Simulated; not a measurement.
# SiNHO (singlet): one geometry, many settings at a displaced geometry (v2), part 2 of 2

Gaussian basis; the settings change from run to run. The steps go on from the part before.

## (8) MRCISD+Q(2,3)/STO-3G

Contents of in.yaml:

```yaml
crystal:
  periodic: [false, false, false]
  atoms:
    - {symbol: N, position_ang: [0.102322, -0.137605, 1.538802]}
    - {symbol: Si, position_ang: [-0.062522, 0.083376, 0.007036]}
    - {symbol: O, position_ang: [0.014055, -0.052355, -1.506747]}
    - {symbol: H, position_ang: [0.097113, 0.420033, 2.337351]}
basis:
  gaussian: {orbitals: STO-3G, fitting: {mean_field: def2-universal-jkfit}}
correlation: {method: fic_mrcisd_q, electrons: all, active_space: {window: {electrons: 2, orbitals: 3}, states: [{multiplicity: 1, weights: [1, 0.5, 1]}], root: 1}}
accuracy: high
```

Launch:

```sh
> dft run in.yaml --threads 1 --pin off --events-out ev --progress --plain --max-ram 2393MiB
```

Output:

```text
Functional definition: HF
  name "HF"
  cite "Fock, Z. Phys. 61, 126 (1930) doi:10.1007/BF01340294"
  parent pbe
  exchange = exact_x
  correlation = 0
300 factors; integrals over basis functions are off by at most 7.5e-3 eV
mean field evaluation 1: about -11249.2755 eV, gradient 3.7e1 eV
mean field evaluation 2: about -11251.5881 eV, gradient 3.0e1 eV
mean field evaluation 4: about -11254.3080 eV, gradient 1.3e0 eV
mean field evaluation 8: about -11254.3241 eV, gradient 4.2e-8 eV
mean field -11254.32413569 eV, -413.5887835316 hartree, gradient 4.2e-8 eV, S^2 0.000000; 0 other end points of the search recorded, 0 dependent functions left out; unrestricted orbitals would lower it
reference -11254.32413569 eV, -413.5887835316 hartree; 15, 15 occupied and 5, 5 virtual orbitals, 300 factors
state -11253.89381411 eV, -413.5729695055 hartree
state -11250.34782112 eV, -413.4426566667 hartree
state -11248.38867487 eV, -413.3706593697 hartree
contracted CI cycle   1: correlation 0.00000000 eV, 0.0000000000 hartree, residual 1.64e1 eV
contracted CI cycle   2: correlation -4.60558770 eV, -0.1692522263 hartree, residual 5.72e0 eV
contracted CI cycle   3: correlation -5.36550892 eV, -0.1971788160 hartree, residual 2.21e0 eV
contracted CI cycle   4: correlation -5.48420063 eV, -0.2015406557 hartree, residual 8.75e-1 eV
contracted CI cycle   5: correlation -5.49970202 eV, -0.2021103213 hartree, residual 3.69e-1 eV
contracted CI cycle   6: correlation -5.50296282 eV, -0.2022301536 hartree, residual 1.61e-1 eV
contracted CI cycle   7: correlation -5.50356805 eV, -0.2022523953 hartree, residual 7.24e-2 eV
contracted CI cycle   8: correlation -5.50368668 eV, -0.2022567551 hartree, residual 3.24e-2 eV
contracted CI cycle   9: correlation -5.50370964 eV, -0.2022575987 hartree, residual 1.23e-2 eV
contracted CI cycle  10: correlation -5.50371278 eV, -0.2022577141 hartree, residual 5.37e-3 eV
contracted CI cycle  11: correlation -5.50371340 eV, -0.2022577370 hartree, residual 2.24e-3 eV
contracted CI cycle  12: correlation -5.50371351 eV, -0.2022577410 hartree, residual 8.82e-4 eV
contracted CI cycle  13: correlation -5.50371353 eV, -0.2022577417 hartree, residual 4.27e-4 eV
contracted CI cycle  14: correlation -5.50371353 eV, -0.2022577418 hartree, residual 1.80e-4 eV
contracted CI cycle  15: correlation -5.50371354 eV, -0.2022577419 hartree, residual 7.29e-5 eV
contracted CI cycle  16: correlation -5.50371354 eV, -0.2022577419 hartree, residual 3.41e-5 eV
contracted CI cycle  17: correlation -5.50371354 eV, -0.2022577419 hartree, residual 1.40e-5 eV
contracted CI cycle  18: correlation -5.50371354 eV, -0.2022577419 hartree, residual 6.90e-6 eV
contracted CI cycle  19: correlation -5.50371354 eV, -0.2022577419 hartree, residual 3.12e-6 eV
contracted CI cycle  20: correlation -5.50371354 eV, -0.2022577419 hartree, residual 1.57e-6 eV
state -11253.89381411 eV, -413.5729695055 hartree; corrected -11260.34595337 eV, -413.8100812497 hartree
contracted CI cycle   1: correlation 0.00000000 eV, 0.0000000000 hartree, residual 1.59e1 eV
contracted CI cycle   2: correlation -4.53938827 eV, -0.1668194419 hartree, residual 5.45e0 eV
contracted CI cycle   3: correlation -5.31208533 eV, -0.1952155354 hartree, residual 2.26e0 eV
contracted CI cycle   4: correlation -5.43206058 eV, -0.1996245444 hartree, residual 1.17e0 eV
contracted CI cycle   5: correlation -5.47140969 eV, -0.2010705976 hartree, residual 5.89e-1 eV
contracted CI cycle   6: correlation -5.48310833 eV, -0.2015005145 hartree, residual 3.56e-1 eV
contracted CI cycle   7: correlation -5.48736958 eV, -0.2016571126 hartree, residual 2.08e-1 eV
contracted CI cycle   8: correlation -5.48864586 eV, -0.2017040150 hartree, residual 1.06e-1 eV
contracted CI cycle   9: correlation -5.48899701 eV, -0.2017169194 hartree, residual 5.83e-2 eV
contracted CI cycle  10: correlation -5.48910028 eV, -0.2017207145 hartree, residual 3.50e-2 eV
contracted CI cycle  11: correlation -5.48914276 eV, -0.2017222758 hartree, residual 2.26e-2 eV
contracted CI cycle  12: correlation -5.48916028 eV, -0.2017229197 hartree, residual 1.49e-2 eV
contracted CI cycle  13: correlation -5.48916686 eV, -0.2017231613 hartree, residual 9.37e-3 eV
contracted CI cycle  14: correlation -5.48916916 eV, -0.2017232461 hartree, residual 5.31e-3 eV
contracted CI cycle  15: correlation -5.48916995 eV, -0.2017232749 hartree, residual 2.95e-3 eV
contracted CI cycle  16: correlation -5.48917017 eV, -0.2017232832 hartree, residual 1.58e-3 eV
contracted CI cycle  17: correlation -5.48917023 eV, -0.2017232854 hartree, residual 8.27e-4 eV
contracted CI cycle  18: correlation -5.48917025 eV, -0.2017232861 hartree, residual 4.15e-4 eV
contracted CI cycle  19: correlation -5.48917026 eV, -0.2017232863 hartree, residual 2.03e-4 eV
contracted CI cycle  20: correlation -5.48917026 eV, -0.2017232863 hartree, residual 9.91e-5 eV
contracted CI cycle  21: correlation -5.48917026 eV, -0.2017232863 hartree, residual 4.70e-5 eV
contracted CI cycle  22: correlation -5.48917026 eV, -0.2017232863 hartree, residual 2.49e-5 eV
contracted CI cycle  23: correlation -5.48917026 eV, -0.2017232863 hartree, residual 1.35e-5 eV
contracted CI cycle  24: correlation -5.48917026 eV, -0.2017232863 hartree, residual 7.19e-6 eV
contracted CI cycle  25: correlation -5.48917026 eV, -0.2017232863 hartree, residual 3.55e-6 eV
contracted CI cycle  26: correlation -5.48917026 eV, -0.2017232863 hartree, residual 1.76e-6 eV
state -11250.34782112 eV, -413.4426566667 hartree; corrected -11257.00173211 eV, -413.6871833851 hartree
contracted CI cycle   1: correlation 0.00000000 eV, 0.0000000000 hartree, residual 1.63e1 eV
contracted CI cycle   2: correlation -4.80999834 eV, -0.1767641787 hartree, residual 5.57e0 eV
contracted CI cycle   3: correlation -5.62986207 eV, -0.2068936151 hartree, residual 2.24e0 eV
contracted CI cycle   4: correlation -5.75428895 eV, -0.2114662186 hartree, residual 1.20e0 eV
contracted CI cycle   5: correlation -5.79865774 eV, -0.2130967416 hartree, residual 6.97e-1 eV
contracted CI cycle   6: correlation -5.81749399 eV, -0.2137889607 hartree, residual 4.69e-1 eV
contracted CI cycle   7: correlation -5.82561249 eV, -0.2140873102 hartree, residual 3.03e-1 eV
contracted CI cycle   8: correlation -5.82881341 eV, -0.2142049417 hartree, residual 1.91e-1 eV
contracted CI cycle   9: correlation -5.83029874 eV, -0.2142595268 hartree, residual 1.42e-1 eV
contracted CI cycle  10: correlation -5.83108610 eV, -0.2142884616 hartree, residual 1.10e-1 eV
contracted CI cycle  11: correlation -5.83157281 eV, -0.2143063479 hartree, residual 7.92e-2 eV
contracted CI cycle  12: correlation -5.83176884 eV, -0.2143135518 hartree, residual 4.89e-2 eV
contracted CI cycle  13: correlation -5.83183837 eV, -0.2143161073 hartree, residual 2.93e-2 eV
contracted CI cycle  14: correlation -5.83186480 eV, -0.2143170786 hartree, residual 1.92e-2 eV
contracted CI cycle  15: correlation -5.83187723 eV, -0.2143175352 hartree, residual 1.25e-2 eV
contracted CI cycle  16: correlation -5.83188223 eV, -0.2143177191 hartree, residual 7.71e-3 eV
contracted CI cycle  17: correlation -5.83188408 eV, -0.2143177870 hartree, residual 4.45e-3 eV
contracted CI cycle  18: correlation -5.83188472 eV, -0.2143178104 hartree, residual 2.56e-3 eV
contracted CI cycle  19: correlation -5.83188492 eV, -0.2143178177 hartree, residual 1.47e-3 eV
contracted CI cycle  20: correlation -5.83188498 eV, -0.2143178202 hartree, residual 8.47e-4 eV
contracted CI cycle  21: correlation -5.83188500 eV, -0.2143178209 hartree, residual 4.49e-4 eV
contracted CI cycle  22: correlation -5.83188501 eV, -0.2143178211 hartree, residual 2.68e-4 eV
contracted CI cycle  23: correlation -5.83188501 eV, -0.2143178211 hartree, residual 1.64e-4 eV
contracted CI cycle  24: correlation -5.83188501 eV, -0.2143178212 hartree, residual 1.02e-4 eV
contracted CI cycle  25: correlation -5.83188501 eV, -0.2143178212 hartree, residual 5.77e-5 eV
contracted CI cycle  26: correlation -5.83188501 eV, -0.2143178212 hartree, residual 2.95e-5 eV
contracted CI cycle  27: correlation -5.83188501 eV, -0.2143178212 hartree, residual 1.51e-5 eV
contracted CI cycle  28: correlation -5.83188501 eV, -0.2143178212 hartree, residual 7.96e-6 eV
contracted CI cycle  29: correlation -5.83188501 eV, -0.2143178212 hartree, residual 4.09e-6 eV
contracted CI cycle  30: correlation -5.83188501 eV, -0.2143178212 hartree, residual 2.17e-6 eV
contracted CI cycle  31: correlation -5.83188501 eV, -0.2143178212 hartree, residual 1.37e-6 eV
contracted CI cycle  32: correlation -5.83188501 eV, -0.2143178212 hartree, residual 9.32e-7 eV
contracted CI cycle  33: correlation -5.83188501 eV, -0.2143178212 hartree, residual 7.38e-7 eV
contracted CI cycle  34: correlation -5.83188501 eV, -0.2143178212 hartree, residual 5.79e-7 eV
contracted CI cycle  35: correlation -5.83188501 eV, -0.2143178212 hartree, residual 3.65e-7 eV
contracted CI cycle  36: correlation -5.83188501 eV, -0.2143178212 hartree, residual 2.23e-7 eV
contracted CI cycle  37: correlation -5.83188501 eV, -0.2143178212 hartree, residual 1.17e-7 eV
state -11248.38867487 eV, -413.3706593697 hartree; corrected -11255.64494769 eV, -413.6373224774 hartree
Total energy: -11257.00173211 eV, -413.6871833851 hartree
```

Run time: 1.3 s. Hardware: 1 thread of Arm Neoverse V1, shared host.

From the report: 9 determinants; active occupations (of the averaged states) 1.40, 0.40, 0.20.

## (9) HF/cc-pVDZ

Contents of in.yaml:

```yaml
crystal:
  periodic: [false, false, false]
  atoms:
    - {symbol: N, position_ang: [0.102322, -0.137605, 1.538802]}
    - {symbol: Si, position_ang: [-0.062522, 0.083376, 0.007036]}
    - {symbol: O, position_ang: [0.014055, -0.052355, -1.506747]}
    - {symbol: H, position_ang: [0.097113, 0.420033, 2.337351]}
basis:
  gaussian: {orbitals: cc-pVDZ}
magnetization: {spin_polarized: true, initial_magnetization: 0}
hamiltonian: {xc: hf}
accuracy: high
output: {orbitals: {seedname: orbitals}}
```

Launched as before.

Output:

```text
Functional definition: HF
  name "HF"
  cite "Fock, Z. Phys. 61, 126 (1930) doi:10.1007/BF01340294"
  parent pbe
  exchange = exact_x
  correlation = 0
1036 factors; integrals over basis functions are off by at most 3.0e-9 eV
mean field evaluation 1: about -11390.3815 eV, gradient 3.4e1 eV
mean field evaluation 2: about -11390.3955 eV, gradient 3.4e1 eV
mean field evaluation 4: about -11395.1998 eV, gradient 2.2e0 eV
mean field evaluation 8: about -11395.2375 eV, gradient 2.0e-3 eV
mean field evaluation 16: about -11394.5353 eV, gradient 5.1e0 eV
mean field evaluation 32: about -11390.4282 eV, gradient 1.1e1 eV
mean field -11395.23746913 eV, -418.7672530210 hartree, gradient 6.9e-8 eV, S^2 0.000000; 0 other end points of the search recorded, 0 dependent functions left out
reference -11395.23746913 eV, -418.7672530210 hartree; 15, 15 occupied and 36, 36 virtual orbitals, 1036 factors
Total energy: -11395.23746913 eV, -418.7672530210 hartree
```

Run time: 1.2 s. Hardware: 1 thread of Arm Neoverse V1, shared host.

From the report: ⟨S²⟩ of the determinant 0.000 (pure singlet: 0.00).

## (10) MP2 on UHF/6-31G*

Changes to in.yaml since step 9:

```diff
@@ -8,6 +8,6 @@
 basis:
-  gaussian: {orbitals: cc-pVDZ}
+  gaussian: {orbitals: "6-31G*", point_charges: [{charge: -1.00, position_ang: [4.899, 0.251, -0.888]}]}
 magnetization: {spin_polarized: true, initial_magnetization: 0}
-hamiltonian: {xc: hf}
-accuracy: high
-output: {orbitals: {seedname: orbitals}}
+hamiltonian: {pseudopotentials: {relativity: scalar}}
+correlation: {method: mp2, electrons: outside_noble_gas}
+output: {forces: true}
```

The command is unchanged.

Output:

```text
Functional definition: HF
  name "HF"
  cite "Fock, Z. Phys. 61, 126 (1930) doi:10.1007/BF01340294"
  parent pbe
  exchange = exact_x
  correlation = 0
460 factors; integrals over basis functions are off by at most 8.0e-4 eV
mean field evaluation 1: about -11406.7997 eV, gradient 3.5e1 eV
mean field evaluation 2: about -11406.8253 eV, gradient 3.5e1 eV
mean field evaluation 4: about -11411.6140 eV, gradient 2.3e0 eV
mean field evaluation 8: about -11411.6573 eV, gradient 1.8e-3 eV
mean field evaluation 16: about -11411.5728 eV, gradient 8.7e-1 eV
mean field -11411.65730924 eV, -419.3706710153 hartree, gradient 8.8e-7 eV, S^2 0.000000; 2 other end points of the search recorded, 0 dependent functions left out
7 core orbitals not correlated: weight in the atoms' cores, before any rotation towards them, 1.000 or more for the frozen orbitals, at most 0.000 for the correlated occupied ones
reference -11411.65730924 eV, -419.3706710153 hartree; 8, 8 occupied and 36, 36 virtual orbitals, 460 factors
second order -11.96364802 eV of doubles, -0.00000000 eV of singles
the calculation of the forces begins
Total energy: -11423.62095725 eV, -419.8103269706 hartree
Relativity: scalar
Atom 0 at     0.102322    -0.137605     1.538802 Å, force    -0.228922    -1.145446    -0.666731 eV/Å
Atom 1 at    -0.062522     0.083376     0.007036 Å, force     0.726342     0.163659    -0.079055 eV/Å
Atom 2 at     0.014055    -0.052355    -1.506747 Å, force    -0.450685    -0.083689    -0.805250 eV/Å
Atom 3 at     0.097113     0.420033     2.337351 Å, force    -0.020297     1.039312     1.502739 eV/Å
Dipole moment:     0.011877     0.315564     0.427522 e Å
```

It took 1.2 s on 1 thread of Arm Neoverse V1, shared host.

From the report: ⟨S²⟩ of the determinant 0.000 (pure singlet: 0.00).

## (11) All runs side by side

```tsv
level	correlated	functions	energy (eV)	time
HF/cc-pVDZ		51	-11395.2373	0.63 s
BCCD(T) on UHF/6-31G	outside noble gas	33	-11400.2351	1.6 s
MP2 on RHF/cc-pVDZ	valence	51	-11407.4921	0.3 s
CISD/cc-pVDZ	outside noble gas	51	-11406.2172	4.3 s
MP2 on UHF/cc-pVDZ	valence	51	-11407.4921	0.6 s
BCCD on RHF/cc-pVDZ	valence	51	-11407.5143	2.5 s
MRCISD+Q(2,3)/STO-3G (excited root 1 of an average)	all	20	-11257.0017	1.3 s
HF/cc-pVDZ		51	-11395.2375	1.2 s
MP2 on UHF/6-31G* (beside a point charge, relativity set)	outside noble gas	51	-11423.6210	1.2 s
```

## (12) What came out

What follows sums up all 2 parts.

| quantity | value |
| --- | --- |
| runs | 9 |
| quickest | MP2 on RHF/cc-pVDZ, 0.3 s |
| slowest | CISD/cc-pVDZ, 4.3 s |

Total energies in different bases, with other cores or another treatment of relativity can't be set against each other. CISD/cc-pVDZ took 14 times as long as MP2 on RHF/cc-pVDZ; the jobs differ in more than the method.
